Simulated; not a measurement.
# CH₃B (triplet): one geometry, many settings at distance B1–C2 = 2.775 Å

Aim: run CH₃B (triplet) at one geometry under a spread of methods and options, and see what each costs and gives.

Method: the settings change from run to run; program: unnamed code, Gaussian basis.

21 further runs of the same task are left out: 18 that didn't finish, 3 set aside as unsound or not needed.

### Step 1. The geometry

The geometry derives from a PBE0/def2-TZVP stationary point (not a proven minimum). One bond is set to the value named and the two fragments are kept rigid.

5 atoms, charge 0, spin multiplicity 3.

Atoms are counted from 1 here; the program's logs count them from 0.

Bond lengths: B1–H3 1.194 Å, C2–H4 1.092 Å, C2–H5 1.087 Å. Angles: H4–C2–H5 113.6°.

Geometry (Å):

```xyz
5
CH3B
B     0.0000   -0.2737    1.4994
C     0.0000    0.1592   -1.2416
H     0.0000    0.5368    2.3757
H     0.0000    1.1525   -1.6943
H     0.0000   -0.6499   -1.9683
```

### Step 2. BCCD(T) on ROHF/6-31G

in.yaml reads:

```yaml
crystal:
  periodic: [false, false, false]
  atoms:
    - {symbol: B, position_ang: [0.000000, -0.273742, 1.499398]}
    - {symbol: C, position_ang: [0.000000, 0.159174, -1.241626]}
    - {symbol: H, position_ang: [0.000000, 0.536766, 2.375668]}
    - {symbol: H, position_ang: [0.000000, 1.152473, -1.694312]}
    - {symbol: H, position_ang: [0.000000, -0.649854, -1.968336]}
basis:
  gaussian: {orbitals: 6-31G}
magnetization: {spin_polarized: false, initial_magnetization: 2}
correlation: {method: bccd_t, electrons: all}
accuracy: high
scf: {omitted_lower_state_checks: [cluster_reference]}
```

On the command line:

```
$ dft run in.yaml --threads 1 --pin off --events-out ev --progress --plain --max-ram 2393MiB
```

The program printed, shortened:

```text
Functional definition: HF
  name "HF"
  cite "Fock, Z. Phys. 61, 126 (1930) doi:10.1007/BF01340294"
  parent pbe
[...]
581 factors; integrals over basis functions are off by at most 2.7e-9 eV
[...]
mean field -1741.69628185 eV, -64.0061577939 hartree, gradient 1.7e-8 eV, S^2 2.000000; 2 other end points of the search recorded, 0 dependent functions left out
reference -1741.69628185 eV, -64.0061577939 hartree; 8, 6 occupied and 16, 18 virtual orbitals, 581 factors
second order -2.66316386 eV of doubles, -0.06512219 eV of singles
cycle   1  -3.43049449 eV  change   -7.0e-1 eV  update   8.8e-2
[...]
cycle  42  -4.01719061 eV  change   7.4e-10 eV  update   1.0e-9
perturbative correction -0.09233285 eV, -0.0033931697 hartree
Total energy: -1745.80580531 eV, -64.1571799954 hartree
Checks for a lower state left out: cluster_reference
```

It took 1.5 s on 1 thread of Arm Neoverse V2, shared host.

From the report: correlation -4.1095 eV; largest double amplitude 0.13.

### Step 3. HF/def2-mTZVP

Edit in.yaml of step 2 so:

```diff
@@ -9,6 +9,6 @@
 basis:
-  gaussian: {orbitals: 6-31G}
-magnetization: {spin_polarized: false, initial_magnetization: 2}
-correlation: {method: bccd_t, electrons: all}
+  gaussian: {orbitals: def2-mTZVP}
+magnetization: {spin_polarized: true, initial_magnetization: 2}
+hamiltonian: {xc: hf}
 accuracy: high
-scf: {omitted_lower_state_checks: [cluster_reference]}
+output: {forces: true, orbitals: {seedname: orbitals}}
```

Launched as before.

The program printed, shortened:

```text
Functional definition: HF
  name "HF"
  cite "Fock, Z. Phys. 61, 126 (1930) doi:10.1007/BF01340294"
  parent pbe
[...]
939 factors; integrals over basis functions are off by at most 3.6e-9 eV
[...]
mean field -1743.32026557 eV, -64.0658380947 hartree, gradient 2.8e-8 eV, S^2 2.435986; 4 other end points of the search recorded, 0 dependent functions left out
[...]
reference -1743.32026557 eV, -64.0658380947 hartree; 8, 6 occupied and 39, 41 virtual orbitals, 939 factors
Total energy: -1743.32026557 eV, -64.0658380947 hartree
Atom 0 at     0.000000    -0.273742     1.499398 Å, force     0.000000    -0.214848    -0.627743 eV/Å
Atom 1 at     0.000000     0.159174    -1.241626 Å, force    -0.000000     0.377302    -1.301577 eV/Å
Atom 2 at     0.000000     0.536766     2.375668 Å, force     0.000000     0.224969     0.009950 eV/Å
Atom 3 at     0.000000     1.152473    -1.694312 Å, force     0.000000    -0.145896     0.967498 eV/Å
Atom 4 at     0.000000    -0.649854    -1.968336 Å, force    -0.000000    -0.241527     0.951872 eV/Å
Dipole moment:     0.000000     0.156645     0.105640 e Å
```

Run time: 1.1 s. Hardware: 1 thread of Arm Neoverse V2, shared host.

From the report: ⟨S²⟩ of the determinant 2.436 (pure triplet: 2.00).

### Step 4. CCSD on UHF/def2-SVP

Edit in.yaml of step 3 so:

```diff
@@ -9,6 +9,4 @@
 basis:
-  gaussian: {orbitals: def2-mTZVP}
+  gaussian: {orbitals: def2-SVP}
 magnetization: {spin_polarized: true, initial_magnetization: 2}
-hamiltonian: {xc: hf}
-accuracy: high
-output: {forces: true, orbitals: {seedname: orbitals}}
+correlation: {method: ccsd, electrons: valence}
```

The command is unchanged.

The program printed, shortened:

```text
Functional definition: HF
  name "HF"
  cite "Fock, Z. Phys. 61, 126 (1930) doi:10.1007/BF01340294"
  parent pbe
[...]
450 factors; integrals over basis functions are off by at most 1.3e-3 eV
[...]
mean field -1741.56881095 eV, -64.0014733246 hartree, gradient 1.7e-6 eV, S^2 2.455603; 12 other end points of the search recorded, 0 dependent functions left out
determinant -1741.56881095 eV, -64.0014733246 hartree, with singles and doubles -1746.73933703 eV, -64.1914866534 hartree
determinant -1740.48945410 eV, -63.9618076919 hartree, with singles and doubles -1745.39608919 eV, -64.1421232057 hartree
determinant -1740.02334726 eV, -63.9446785817 hartree, with singles and doubles -1746.46592615 eV, -64.1814389888 hartree
determinant -1739.96619902 eV, -63.9425784225 hartree, with singles and doubles -1745.20991314 eV, -64.1352813621 hartree
[...]
determinant -1739.52126488 eV, -63.9262273946 hartree, with singles and doubles -1744.86540342 eV, -64.1226208634 hartree
determinant -1739.14695629 eV, -63.9124718075 hartree, with singles and doubles -1744.25045893 eV, -64.1000220704 hartree
determinant -1741.56881095 eV, -64.0014733246 hartree, with singles and doubles -1746.76388904 eV, -64.1923889233 hartree
determinant -1740.02334726 eV, -63.9446785817 hartree, with singles and doubles -1746.54424581 eV, -64.1843171835 hartree
2 core orbitals not correlated: weight in the atoms' cores, before any rotation towards them, 1.000 or more for the frozen orbitals, at most 0.000 for the correlated occupied ones
reference -1741.56881095 eV, -64.0014733246 hartree; 6, 4 occupied and 35, 37 virtual orbitals, 450 factors
second order -3.97219958 eV of doubles, -0.00000000 eV of singles
cycle   1  -5.19508006 eV  change   -2.0e-6 eV  update   5.6e-6
[...]
cycle   4  -5.19506551 eV  change    6.3e-6 eV  update   1.5e-6
Total energy: -1746.76387646 eV, -64.1923884607 hartree
```

It took 5 s on 1 thread of Arm Neoverse V2, shared host.

From the report: ⟨S²⟩ of the determinant 2.456 (pure triplet: 2.00); correlation -5.1951 eV; T1 0.049; largest double amplitude 0.11.

### Step 5. CCSD(T) on ROHF/def2-SVP

Edit in.yaml of step 4 so:

```diff
@@ -10,3 +10,6 @@
   gaussian: {orbitals: def2-SVP}
-magnetization: {spin_polarized: true, initial_magnetization: 2}
-correlation: {method: ccsd, electrons: valence}
+magnetization: {spin_polarized: false, initial_magnetization: 2}
+hamiltonian: {pseudopotentials: {relativity: none}}
+correlation: {method: ccsd_t, electrons: all}
+accuracy: high
+output: {forces: true}
```

Same command.

The program printed, shortened:

```text
Functional definition: HF
  name "HF"
  cite "Fock, Z. Phys. 61, 126 (1930) doi:10.1007/BF01340294"
  parent pbe
[...]
917 factors; integrals over basis functions are off by at most 3.4e-9 eV
[...]
mean field -1740.92328476 eV, -63.9777506748 hartree, gradient 2.2e-8 eV, S^2 2.000000; 6 other end points of the search recorded, 0 dependent functions left out
[...]
determinant -1740.92328476 eV, -63.9777506748 hartree, with singles and doubles -1746.81474580 eV, -64.1942578747 hartree
determinant -1739.93306052 eV, -63.9413606052 hartree, with singles and doubles -1745.31079352 eV, -64.1389886478 hartree
determinant -1739.23376347 eV, -63.9156619124 hartree, with singles and doubles -1745.84907072 eV, -64.1587699698 hartree
determinant -1739.14865756 eV, -63.9125343282 hartree, with singles and doubles -1744.54659917 eV, -64.1109050234 hartree
determinant -1738.20947741 eV, -63.8780200941 hartree, with singles and doubles -1745.24489497 eV, -64.1365669208 hartree
reference -1740.92328476 eV, -63.9777506748 hartree; 8, 6 occupied and 35, 37 virtual orbitals, 917 factors
second order -4.43177297 eV of doubles, -0.08873260 eV of singles
cycle   1  -5.89154345 eV  change   -8.2e-5 eV  update   1.0e-2
[...]
cycle  33  -5.92974467 eV  change   4.6e-10 eV  update  3.1e-10
perturbative correction -0.14558833 eV, -0.0053502724 hartree
[...]
Total energy: -1746.99861777 eV, -64.2010150447 hartree
Atom 0 at     0.000000    -0.273742     1.499398 Å, force     0.000000    -0.600916    -1.810695 eV/Å
Atom 1 at     0.000000     0.159174    -1.241626 Å, force    -0.000000     0.164571     0.338805 eV/Å
Atom 2 at     0.000000     0.536766     2.375668 Å, force    -0.000000     0.702810     0.460215 eV/Å
Atom 3 at     0.000000     1.152473    -1.694312 Å, force    -0.000000     0.498458     0.602664 eV/Å
Atom 4 at     0.000000    -0.649854    -1.968336 Å, force    -0.000000    -0.764922     0.409011 eV/Å
Dipole moment:    -0.000000     0.153875     0.145735 e Å
```

Run time: 21 s. Hardware: 1 thread of Arm Neoverse V2, shared host; peak memory 0.27 GiB.

From the report: correlation -6.0753 eV; T1 0.075; largest double amplitude 0.11.

### Step 6. CCSDT/6-31G

Edit in.yaml of step 5 so:

```diff
@@ -9,7 +9,6 @@
 basis:
-  gaussian: {orbitals: def2-SVP}
-magnetization: {spin_polarized: false, initial_magnetization: 2}
-hamiltonian: {pseudopotentials: {relativity: none}}
-correlation: {method: ccsd_t, electrons: all}
+  gaussian: {orbitals: 6-31G}
+magnetization: {spin_polarized: true, initial_magnetization: 2}
+hamiltonian: {xc: {name: B3LYP}}
+correlation: {method: ccsdt, electrons: all, diis_vectors: 2}
 accuracy: high
-output: {forces: true}
```

The command is unchanged.

The program printed, shortened:

```text
Functional definition: B3LYP
  name "B3LYP"
  cite "Stephens, Devlin, Chabalowski & Frisch, J. Phys. Chem. 98, 11623 (1994) doi:10.1021/j100096a001"
  cite "Becke, Phys. Rev. A 38, 3098 (1988) doi:10.1103/PhysRevA.38.3098"
  cite "Lee, Yang & Parr, Phys. Rev. B 37, 785 (1988) doi:10.1103/PhysRevB.37.785"
  cite "Vosko, Wilk & Nusair, Can. J. Phys. 58, 1200 (1980) doi:10.1139/p80-159"
[...]
581 factors; integrals over basis functions are off by at most 2.7e-9 eV
[...]
mean field -1753.56061059 eV, -64.4421638331 hartree, gradient 1.9e-8 eV, S^2 2.157039; 2 other end points of the search recorded, 0 dependent functions left out
reference -1741.68478097 eV, -64.0057351445 hartree; 8, 6 occupied and 16, 18 virtual orbitals, 581 factors
second order -2.90216990 eV of doubles, -0.29160102 eV of singles
cycle   1  -3.63495995 eV  change   -4.4e-1 eV  update   7.2e-2
[...]
cycle  91  -4.16495667 eV  change   -1.5e-9 eV  update   1.2e-9
Total energy: -1745.84973765 eV, -64.1587944791 hartree
```

Wall time 18 s (1 thread of Arm Neoverse V2, shared host).

From the report: ⟨S²⟩ of the determinant 2.157 (pure triplet: 2.00); correlation -4.1650 eV; T1 0.013; largest double amplitude 0.14. The orbitals are Kohn-Sham ones, so correlation energy and T1 don't compare with those on Hartree-Fock orbitals.

### Step 7. All runs side by side

| level | correlated | functions | energy (eV) | time |
| --- | --- | --- | --- | --- |
| BCCD(T) on ROHF/6-31G | all | 24 | -1745.8058 | 1.5 s |
| HF/def2-mTZVP |  | 47 | -1743.3203 | 1.1 s |
| CCSD on UHF/def2-SVP | valence | 43 | -1746.7639 | 5 s |
| CCSD(T) on ROHF/def2-SVP | all | 43 | -1746.9986 | 21 s |
| CCSDT/6-31G (on B3LYP orbitals) | all | 24 | -1745.8497 | 18 s |

### Step 8. Results

| quantity | value |
| --- | --- |
| runs | 5 |
| quickest | HF/def2-mTZVP, 1.1 s |
| slowest | CCSD(T) on ROHF/def2-SVP, 21 s |

In words: Total energies in different bases, with other cores or another treatment of relativity can't be set against each other. CCSD(T) on ROHF/def2-SVP took 18 times as long as HF/def2-mTZVP; the jobs differ in more than the method.
